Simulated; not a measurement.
In r²SCAN in a plane-wave PAW code, BaTiO3 in the cubic perovskite structure (Pm-3m) relaxes to a = 3.994 Å. Ba has 12 nearest neighbours from 2.82 Å (cuboctahedral); Ti has 6 nearest neighbours from 2.00 Å (octahedral). Its formation energy from the elements is -3.37 eV/atom, with no fitted shifts.

It is gapped at this level: 2.18 eV (indirect). The valence maximum lies at R and the conduction minimum at Γ. The screened hybrid HSE06 puts the gap at 3.21 eV. Gap from r²SCAN with spin–orbit coupling: 2.16 eV.

The bulk modulus is 181 GPa. The relaxed-ion elastic constants in GPa are C11 = 315, C12 = 114, C44 = 133. The elastic constants imply a Debye temperature near 624 K. Perturbation theory gives ε∞ = 6.04. Born charges are Ba +2.74, Ti +7.21, O -3.32 e. The phonon dispersion is unstable, down to 227i cm⁻¹. Without the LO–TO term the highest mode at Γ lies at 472 cm⁻¹. Bader charges are Ba +1.57, Ti +2.32, O -1.30 e.

Measured, for comparison: gap (eV) 3.20 [temperature not stated; as given in Yu-ichiro Matsushita, Kazuma Nakamura, Atsushi Oshiyama, Physical Review B (2011), arXiv:1104.2769] against 2.18 (2.16 with spin–orbit coupling); HSE06 3.21; a (Å) 4.001 [high temperature; as given in Yubo Zhang, Jianwei Sun, John P. Perdew et al., Physical review. B. (2017), arXiv:1702.04817] against 3.994; B₀ (GPa) 162 [temperature not stated; as given in Yu-ichiro Matsushita, Kazuma Nakamura, Atsushi Oshiyama, Physical Review B (2011), arXiv:1104.2769] against 181. The calculation is for a static lattice.

This is a known high-temperature phase of the composition, computed here at zero pressure and temperature. The r²SCAN relaxation kept the symmetry of its start. The run is not spin-polarised. The references are the lowest solids computed at this level, not always the standard phases (solids in place of the gases). Spin–orbit coupling is left out wherever it is not named.

Potentials: the earlier of the program's two PAW sets. The files were generated under PBE; for other functionals the program regenerates the frozen cores, and for LDA and PBEsol the local potential too.
